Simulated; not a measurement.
# BHO (singlet): one geometry, many settings at scale of all distances = 1.316

What do other methods and options give for BHO (singlet) at this geometry, and how long do they take?

Program: an electronic-structure code, Gaussian basis. Level of theory: the settings change from run to run. These are calculated values, not measurements.

12 further runs of the same task are left out: 10 that didn't finish, 2 set aside as unsound or not needed.

### Step 1. What is computed

The geometry derives from a PBE0/def2-TZVP stationary point (not a proven minimum). All distances are scaled together.

3 atoms, charge 0, spin multiplicity 1.

Atoms are counted from 1 here; the program's logs count them from 0.

Bond lengths: B1–O2 1.674 Å, O2–H3 1.253 Å. Angles: B1–O2–H3 180.0°.

Geometry (Å):

```
B     0.0000    0.0000    1.5337
O     0.0000    0.0000   -0.1403
H     0.0000    0.0000   -1.3934
```

### Step 2. HF/6-31G

File in.yaml:

```yaml
crystal:
  periodic: [false, false, false]
  atoms:
    - {symbol: B, position_ang: [0.000000, 0.000000, 1.533744]}
    - {symbol: O, position_ang: [0.000000, 0.000000, -0.140301]}
    - {symbol: H, position_ang: [0.000000, 0.000000, -1.393443]}
basis:
  gaussian: {orbitals: 6-31G, point_charges: [{charge: 0.50, position_ang: [4.205, 0.879, -0.067]}]}
magnetization: {spin_polarized: false}
hamiltonian: {xc: hf}
scf: {lower_state_search: full}
output: {forces: true, orbitals: {seedname: orbitals}}
```

On the command line:

```console
$ dft run in.yaml --threads 1 --pin off --events-out ev --progress --plain --max-ram 2393MiB
```

What it wrote:

```text
Functional definition: HF
  name "HF"
  cite "Fock, Z. Phys. 61, 126 (1930) doi:10.1007/BF01340294"
  parent pbe
  exchange = exact_x
  correlation = 0
233 factors; integrals over basis functions are off by at most 2.4e-4 eV
mean field evaluation 1: about -2716.4176 eV, gradient 3.6e1 eV
mean field evaluation 2: about -2716.4203 eV, gradient 3.6e1 eV
mean field evaluation 4: about -2719.3506 eV, gradient 1.8e0 eV
mean field evaluation 8: about -2719.3739 eV, gradient 5.6e-4 eV
mean field -2719.37385143 eV, -99.9351457822 hartree, gradient 1.3e-5 eV, S^2 0.000000; 0 other end points of the search recorded, 0 dependent functions left out
the calculation of the forces begins
reference -2719.37385143 eV, -99.9351457822 hartree; 7, 7 occupied and 13, 13 virtual orbitals, 233 factors
Total energy: -2719.37385143 eV, -99.9351457822 hartree
Atom 0 at     0.000000     0.000000     1.533744 Å, force    -0.119048    -0.024885    -6.202900 eV/Å
Atom 1 at     0.000000     0.000000    -0.140301 Å, force     0.327770     0.068516    -0.815455 eV/Å
Atom 2 at     0.000000     0.000000    -1.393443 Å, force    -0.177297    -0.037062     7.013460 eV/Å
Dipole moment:    -0.046252    -0.009668    -0.218295 e Å
```

It took 0.12 s on 1 thread of Arm Neoverse V1, shared host.

### Step 3. BCCD(T) on RHF/x2c-TZVPPall

File in.yaml:

```yaml
crystal:
  periodic: [false, false, false]
  atoms:
    - {symbol: B, position_ang: [0.000000, 0.000000, 1.533744]}
    - {symbol: O, position_ang: [0.000000, 0.000000, -0.140301]}
    - {symbol: H, position_ang: [0.000000, 0.000000, -1.393443]}
basis:
  gaussian: {orbitals: x2c-TZVPPall, point_charges: [{charge: -0.50, position_ang: [3.676, 0.791, -0.528]}]}
magnetization: {spin_polarized: false}
correlation: {method: bccd_t, electrons: outside_noble_gas}
scf: {omitted_lower_state_checks: [cluster_reference]}
output: {forces: true}
```

The command is unchanged.

What it wrote:

```text
Functional definition: HF
  name "HF"
  cite "Fock, Z. Phys. 61, 126 (1930) doi:10.1007/BF01340294"
  parent pbe
  exchange = exact_x
  correlation = 0
these checks for a lower state are left out or cut short: cluster_reference
476 factors; integrals over basis functions are off by at most 1.5e-3 eV
mean field evaluation 1: about -2719.2478 eV, gradient 4.0e1 eV
mean field evaluation 2: about -2719.2494 eV, gradient 4.0e1 eV
mean field evaluation 4: about -2722.5398 eV, gradient 2.5e0 eV
mean field evaluation 8: about -2722.5814 eV, gradient 8.9e-2 eV
mean field -2722.58144345 eV, -100.0530226148 hartree, gradient 3.9e-6 eV, S^2 0.000000; 0 other end points of the search recorded, 0 dependent functions left out
2 core orbitals not correlated: weight in the atoms' cores, before any rotation towards them, 1.000 or more for the frozen orbitals, at most 0.000 for the correlated occupied ones
reference -2722.58144345 eV, -100.0530226148 hartree; 5, 5 occupied and 69, 69 virtual orbitals, 476 factors
second order -9.20150120 eV of doubles, -0.00000000 eV of singles
cycle   1  -8.90493061 eV  change    3.0e-1 eV  update   1.3e-1
cycle   2  -9.28468936 eV  change   -3.8e-1 eV  update   6.5e-2
cycle   3  -9.47418648 eV  change   -1.9e-1 eV  update   3.6e-2
cycle   4  -9.45529300 eV  change    1.9e-2 eV  update   1.3e-2
cycle   5  -9.44248573 eV  change    1.3e-2 eV  update   4.6e-3
cycle   6  -9.44160354 eV  change    8.8e-4 eV  update   2.6e-3
cycle   7  -9.43964084 eV  change    2.0e-3 eV  update   1.1e-3
cycle   8  -9.43870011 eV  change    9.4e-4 eV  update   2.8e-4
cycle   9  -9.43867393 eV  change    2.6e-5 eV  update   1.1e-4
cycle  10  -9.43871404 eV  change   -4.0e-5 eV  update   3.2e-5
cycle  11  -9.43870012 eV  change    1.4e-5 eV  update   1.3e-5
cycle  12  -9.43871482 eV  change   -1.5e-5 eV  update   5.8e-6
cycle  13  -9.43871413 eV  change    6.9e-7 eV  update   2.5e-6
perturbative correction -0.56957584 eV, -0.0209315261 hartree
the calculation of the forces begins
Total energy: -2732.58973342 eV, -100.4208204872 hartree
Relativity: scalar
Atom 0 at     0.000000     0.000000     1.533744 Å, force     0.078549     0.016902    -6.477394 eV/Å
Atom 1 at     0.000000     0.000000    -0.140301 Å, force    -0.275416    -0.059264     0.368491 eV/Å
Atom 2 at     0.000000     0.000000    -1.393443 Å, force     0.178915     0.038499     6.136017 eV/Å
Dipole moment:     0.072637     0.015630    -0.332849 e Å
Checks for a lower state left out: cluster_reference
```

Wall time 6 s (1 thread of Arm Neoverse V1, shared host); peak memory 0.3 GiB.

From the report: correlation -10.0083 eV; largest double amplitude 0.09.

### Step 4. MRCISD+Q(6,7)/6-31G

File in.yaml:

```yaml
crystal:
  periodic: [false, false, false]
  atoms:
    - {symbol: B, position_ang: [0.000000, 0.000000, 1.533744]}
    - {symbol: O, position_ang: [0.000000, 0.000000, -0.140301]}
    - {symbol: H, position_ang: [0.000000, 0.000000, -1.393443]}
basis:
  gaussian: {orbitals: 6-31G}
correlation: {method: fic_mrcisd_q, electrons: valence, active_space: {window: {electrons: 6, orbitals: 7}}}
```

Same command.

What it wrote:

```text
Functional definition: HF
  name "HF"
  cite "Fock, Z. Phys. 61, 126 (1930) doi:10.1007/BF01340294"
  parent pbe
  exchange = exact_x
  correlation = 0
233 factors; integrals over basis functions are off by at most 2.4e-4 eV
mean field evaluation 1: about -2716.3975 eV, gradient 3.6e1 eV
mean field evaluation 2: about -2716.4001 eV, gradient 3.6e1 eV
mean field evaluation 4: about -2719.3096 eV, gradient 1.8e0 eV
mean field evaluation 8: about -2719.3331 eV, gradient 5.7e-4 eV
mean field -2719.33306120 eV, -99.9336467688 hartree, gradient 3.7e-6 eV, S^2 0.000000; 0 other end points of the search recorded, 0 dependent functions left out
reference -2719.33306120 eV, -99.9336467688 hartree; 7, 7 occupied and 13, 13 virtual orbitals, 233 factors
state -2722.35985122 eV, -100.0448792506 hartree
contracted CI cycle   1: correlation 0.00000000 eV, 0.0000000000 hartree, residual 1.23e1 eV
contracted CI cycle   2: correlation -2.14780552 eV, -0.0789303970 hartree, residual 4.13e0 eV
contracted CI cycle   3: correlation -2.51155278 eV, -0.0922978622 hartree, residual 2.19e0 eV
contracted CI cycle   4: correlation -2.59748623 eV, -0.0954558585 hartree, residual 1.14e0 eV
contracted CI cycle   5: correlation -2.62187609 eV, -0.0963521692 hartree, residual 5.67e-1 eV
contracted CI cycle   6: correlation -2.62725892 eV, -0.0965499846 hartree, residual 2.63e-1 eV
contracted CI cycle   7: correlation -2.62829649 eV, -0.0965881146 hartree, residual 1.02e-1 eV
contracted CI cycle   8: correlation -2.62846686 eV, -0.0965943753 hartree, residual 4.94e-2 eV
contracted CI cycle   9: correlation -2.62850679 eV, -0.0965958429 hartree, residual 2.15e-2 eV
contracted CI cycle  10: correlation -2.62851427 eV, -0.0965961176 hartree, residual 8.68e-3 eV
contracted CI cycle  11: correlation -2.62851541 eV, -0.0965961598 hartree, residual 3.25e-3 eV
contracted CI cycle  12: correlation -2.62851560 eV, -0.0965961665 hartree, residual 1.43e-3 eV
state -2722.35985122 eV, -100.0448792506 hartree; corrected -2725.19791296 eV, -100.1491760958 hartree
state -2721.74201643 eV, -100.0221742407 hartree
contracted CI cycle   1: correlation 0.00000000 eV, 0.0000000000 hartree, residual 1.54e1 eV
contracted CI cycle   2: correlation -2.81666754 eV, -0.1035106231 hartree, residual 3.53e0 eV
contracted CI cycle   3: correlation -3.05438233 eV, -0.1122464802 hartree, residual 1.53e0 eV
contracted CI cycle   4: correlation -3.09806169 eV, -0.1138516671 hartree, residual 6.52e-1 eV
contracted CI cycle   5: correlation -3.10812695 eV, -0.1142215585 hartree, residual 3.29e-1 eV
contracted CI cycle   6: correlation -3.11014545 eV, -0.1142957370 hartree, residual 1.40e-1 eV
contracted CI cycle   7: correlation -3.11049146 eV, -0.1143084528 hartree, residual 5.38e-2 eV
contracted CI cycle   8: correlation -3.11053505 eV, -0.1143100548 hartree, residual 1.85e-2 eV
contracted CI cycle   9: correlation -3.11054043 eV, -0.1143102523 hartree, residual 6.21e-3 eV
contracted CI cycle  10: correlation -3.11054103 eV, -0.1143102743 hartree, residual 2.29e-3 eV
contracted CI cycle  11: correlation -3.11054111 eV, -0.1143102772 hartree, residual 8.21e-4 eV
state -2721.74201643 eV, -100.0221742407 hartree; corrected -2725.05753761 eV, -100.1440173970 hartree
state -2722.35985122 eV, -100.0448792506 hartree; corrected -2725.19791296 eV, -100.1491760958 hartree
the orbitals are reached from a further start. From the first start the search ends at -2721.74142589 eV, -100.0221525390 hartree
Total energy: -2725.19791296 eV, -100.1491760958 hartree
```

Wall time 3 s (1 thread of Arm Neoverse V1, shared host).

From the report: 321 determinants; active occupations 1.97, 1.97, 1.95, 0.05, 0.03, 0.03, 0.01.

### Step 5. MRCISD+Q(4,8)/6-31G

File in.yaml:

```yaml
crystal:
  periodic: [false, false, false]
  atoms:
    - {symbol: B, position_ang: [0.000000, 0.000000, 1.533744]}
    - {symbol: O, position_ang: [0.000000, 0.000000, -0.140301]}
    - {symbol: H, position_ang: [0.000000, 0.000000, -1.393443]}
basis:
  gaussian: {orbitals: 6-31G, fitting: {mean_field: def2-universal-jkfit}}
correlation: {method: fic_mrcisd_q, electrons: valence, active_space: {window: {electrons: 4, orbitals: 8}, states: [{multiplicity: 1, weights: [1, 1]}]}}
```

Launched as before.

What it wrote:

```text
Functional definition: HF
  name "HF"
  cite "Fock, Z. Phys. 61, 126 (1930) doi:10.1007/BF01340294"
  parent pbe
  exchange = exact_x
  correlation = 0
170 factors; integrals over basis functions are off by at most 7.6e-2 eV
mean field evaluation 1: about -2716.3993 eV, gradient 3.6e1 eV
mean field evaluation 2: about -2716.8828 eV, gradient 3.6e1 eV
mean field evaluation 4: about -2719.3297 eV, gradient 5.0e-1 eV
mean field evaluation 8: about -2719.3323 eV, gradient 9.6e-7 eV
mean field -2719.33228516 eV, -99.9336182501 hartree, gradient 9.6e-7 eV, S^2 0.000000; 0 other end points of the search recorded, 0 dependent functions left out
reference -2719.33228516 eV, -99.9336182501 hartree; 7, 7 occupied and 13, 13 virtual orbitals, 170 factors
state -2721.11902686 eV, -99.9992797963 hartree
state -2716.46083161 eV, -99.8280942785 hartree
contracted CI cycle   1: correlation 0.00000000 eV, 0.0000000000 hartree, residual 1.53e1 eV
contracted CI cycle   2: correlation -3.29797501 eV, -0.1211983462 hartree, residual 3.56e0 eV
contracted CI cycle   3: correlation -3.59564174 eV, -0.1321373967 hartree, residual 1.66e0 eV
contracted CI cycle   4: correlation -3.65187769 eV, -0.1342040296 hartree, residual 6.41e-1 eV
contracted CI cycle   5: correlation -3.66111094 eV, -0.1345433455 hartree, residual 2.62e-1 eV
contracted CI cycle   6: correlation -3.66236675 eV, -0.1345894957 hartree, residual 9.52e-2 eV
contracted CI cycle   7: correlation -3.66256019 eV, -0.1345966043 hartree, residual 3.92e-2 eV
contracted CI cycle   8: correlation -3.66259558 eV, -0.1345979051 hartree, residual 1.73e-2 eV
contracted CI cycle   9: correlation -3.66260206 eV, -0.1345981431 hartree, residual 6.50e-3 eV
contracted CI cycle  10: correlation -3.66260282 eV, -0.1345981712 hartree, residual 2.33e-3 eV
contracted CI cycle  11: correlation -3.66260293 eV, -0.1345981750 hartree, residual 8.78e-4 eV
contracted CI cycle  12: correlation -3.66260294 eV, -0.1345981755 hartree, residual 3.42e-4 eV
state -2721.11902686 eV, -99.9992797963 hartree; corrected -2725.16464954 eV, -100.1479536877 hartree
contracted CI cycle   1: correlation 0.00000000 eV, 0.0000000000 hartree, residual 1.45e1 eV
contracted CI cycle   2: correlation -2.88786503 eV, -0.1061270822 hartree, residual 3.46e0 eV
contracted CI cycle   3: correlation -3.18330815 eV, -0.1169844169 hartree, residual 1.72e0 eV
contracted CI cycle   4: correlation -3.24669378 eV, -0.1193137958 hartree, residual 6.87e-1 eV
contracted CI cycle   5: correlation -3.25703722 eV, -0.1196939100 hartree, residual 2.52e-1 eV
contracted CI cycle   6: correlation -3.25822659 eV, -0.1197376187 hartree, residual 9.95e-2 eV
contracted CI cycle   7: correlation -3.25843374 eV, -0.1197452314 hartree, residual 4.02e-2 eV
contracted CI cycle   8: correlation -3.25846503 eV, -0.1197463811 hartree, residual 1.58e-2 eV
contracted CI cycle   9: correlation -3.25846968 eV, -0.1197465522 hartree, residual 5.45e-3 eV
contracted CI cycle  10: correlation -3.25847020 eV, -0.1197465711 hartree, residual 1.91e-3 eV
contracted CI cycle  11: correlation -3.25847026 eV, -0.1197465734 hartree, residual 6.68e-4 eV
state -2716.46083161 eV, -99.8280942785 hartree; corrected -2720.01661996 eV, -99.9587670901 hartree
state -2720.57324758 eV, -99.9792227778 hartree
state -2716.04734793 eV, -99.8128990334 hartree
contracted CI cycle   1: correlation 0.00000000 eV, 0.0000000000 hartree, residual 1.79e1 eV
contracted CI cycle   2: correlation -3.80907442 eV, -0.1399809029 hartree, residual 3.71e0 eV
contracted CI cycle   3: correlation -4.08474185 eV, -0.1501114941 hartree, residual 1.36e0 eV
contracted CI cycle   4: correlation -4.11930835 eV, -0.1513817897 hartree, residual 5.22e-1 eV
contracted CI cycle   5: correlation -4.12518844 eV, -0.1515978790 hartree, residual 2.10e-1 eV
contracted CI cycle   6: correlation -4.12612808 eV, -0.1516324101 hartree, residual 7.91e-2 eV
contracted CI cycle   7: correlation -4.12626113 eV, -0.1516372998 hartree, residual 3.02e-2 eV
contracted CI cycle   8: correlation -4.12627873 eV, -0.1516379463 hartree, residual 9.72e-3 eV
contracted CI cycle   9: correlation -4.12628037 eV, -0.1516380067 hartree, residual 2.93e-3 eV
contracted CI cycle  10: correlation -4.12628051 eV, -0.1516380120 hartree, residual 7.70e-4 eV
contracted CI cycle  11: correlation -4.12628052 eV, -0.1516380123 hartree, residual 2.19e-4 eV
state -2720.57324758 eV, -99.9792227778 hartree; corrected -2725.04940659 eV, -100.1437185875 hartree
contracted CI cycle   1: correlation 0.00000000 eV, 0.0000000000 hartree, residual 1.66e1 eV
contracted CI cycle   2: correlation -3.39354937 eV, -0.1247106392 hartree, residual 3.32e0 eV
contracted CI cycle   3: correlation -3.62495015 eV, -0.1332144608 hartree, residual 1.27e0 eV
contracted CI cycle   4: correlation -3.65474664 eV, -0.1343094617 hartree, residual 4.35e-1 eV
contracted CI cycle   5: correlation -3.65905236 eV, -0.1344676941 hartree, residual 1.85e-1 eV
contracted CI cycle   6: correlation -3.65982458 eV, -0.1344960727 hartree, residual 7.95e-2 eV
contracted CI cycle   7: correlation -3.65995684 eV, -0.1345009330 hartree, residual 2.68e-2 eV
contracted CI cycle   8: correlation -3.65996945 eV, -0.1345013966 hartree, residual 7.50e-3 eV
contracted CI cycle   9: correlation -3.65997042 eV, -0.1345014322 hartree, residual 2.19e-3 eV
contracted CI cycle  10: correlation -3.65997052 eV, -0.1345014359 hartree, residual 8.30e-4 eV
state -2716.04734793 eV, -99.8128990334 hartree; corrected -2719.98703216 eV, -99.9576797584 hartree
state -2721.11902686 eV, -99.9992797963 hartree; corrected -2725.16464954 eV, -100.1479536877 hartree
state -2716.46083161 eV, -99.8280942785 hartree; corrected -2720.01661996 eV, -99.9587670901 hartree
state -2721.17038801 eV, -100.0011672838 hartree
state -2714.37801499 eV, -99.7515521793 hartree
contracted CI cycle   1: correlation 0.00000000 eV, 0.0000000000 hartree, residual 1.73e1 eV
contracted CI cycle   2: correlation -3.38062549 eV, -0.1242356951 hartree, residual 3.29e0 eV
contracted CI cycle   3: correlation -3.60654391 eV, -0.1325380442 hartree, residual 1.42e0 eV
contracted CI cycle   4: correlation -3.64610007 eV, -0.1339917060 hartree, residual 5.26e-1 eV
contracted CI cycle   5: correlation -3.65219062 eV, -0.1342155298 hartree, residual 2.12e-1 eV
contracted CI cycle   6: correlation -3.65289315 eV, -0.1342413473 hartree, residual 5.98e-2 eV
contracted CI cycle   7: correlation -3.65295369 eV, -0.1342435722 hartree, residual 1.81e-2 eV
contracted CI cycle   8: correlation -3.65296035 eV, -0.1342438168 hartree, residual 7.01e-3 eV
contracted CI cycle   9: correlation -3.65296169 eV, -0.1342438661 hartree, residual 3.52e-3 eV
contracted CI cycle  10: correlation -3.65296196 eV, -0.1342438758 hartree, residual 1.29e-3 eV
contracted CI cycle  11: correlation -3.65296199 eV, -0.1342438769 hartree, residual 4.47e-4 eV
state -2721.17038801 eV, -100.0011672838 hartree; corrected -2725.11512793 eV, -100.1461338020 hartree
contracted CI cycle   1: correlation 0.00000000 eV, 0.0000000000 hartree, residual 1.72e1 eV
contracted CI cycle   2: correlation -3.32339126 eV, -0.1221323763 hartree, residual 3.31e0 eV
contracted CI cycle   3: correlation -3.54213395 eV, -0.1301710216 hartree, residual 1.34e0 eV
contracted CI cycle   4: correlation -3.57890022 eV, -0.1315221572 hartree, residual 5.25e-1 eV
contracted CI cycle   5: correlation -3.58711306 eV, -0.1318239737 hartree, residual 2.93e-1 eV
contracted CI cycle   6: correlation -3.58955466 eV, -0.1319137005 hartree, residual 1.75e-1 eV
contracted CI cycle   7: correlation -3.59087718 eV, -0.1319623024 hartree, residual 1.58e-1 eV
contracted CI cycle   8: correlation -3.59222097 eV, -0.1320116856 hartree, residual 1.49e-1 eV
contracted CI cycle   9: correlation -3.59283009 eV, -0.1320340703 hartree, residual 8.19e-2 eV
contracted CI cycle  10: correlation -3.59300703 eV, -0.1320405728 hartree, residual 4.16e-2 eV
contracted CI cycle  11: correlation -3.59305369 eV, -0.1320422875 hartree, residual 1.93e-2 eV
contracted CI cycle  12: correlation -3.59306181 eV, -0.1320425859 hartree, residual 8.07e-3 eV
contracted CI cycle  13: correlation -3.59306313 eV, -0.1320426347 hartree, residual 2.94e-3 eV
contracted CI cycle  14: correlation -3.59306335 eV, -0.1320426428 hartree, residual 1.43e-3 eV
state -2714.37801499 eV, -99.7515521793 hartree; corrected -2718.25369660 eV, -99.8939808516 hartree
state -2721.11902686 eV, -99.9992797963 hartree; corrected -2725.16464954 eV, -100.1479536877 hartree
state -2716.46083161 eV, -99.8280942785 hartree; corrected -2720.01661996 eV, -99.9587670901 hartree
1 active orbitals were swapped for others, from the solution at -2718.30937298 eV, -99.8960269207 hartree to that at -2718.78992739 eV, -99.9136869697 hartree; typed "places" are swapped only where nearly empty or full, and so, without "given_window_search", are "orbital_numbers", "shells" and a window whose orbitals a file names under [Active]
Total energy: -2722.59063475 eV, -100.0533603889 hartree
```

Run time: 8.5 s. Hardware: 1 thread of Arm Neoverse V1, shared host; peak memory 0.25 GiB.

From the report: 394 determinants; active occupations (of the averaged states) 1.93, 1.47, 0.53, 0.03, 0.03, 0.00, 0.00, 0.00.

[end of part 1 of 2]
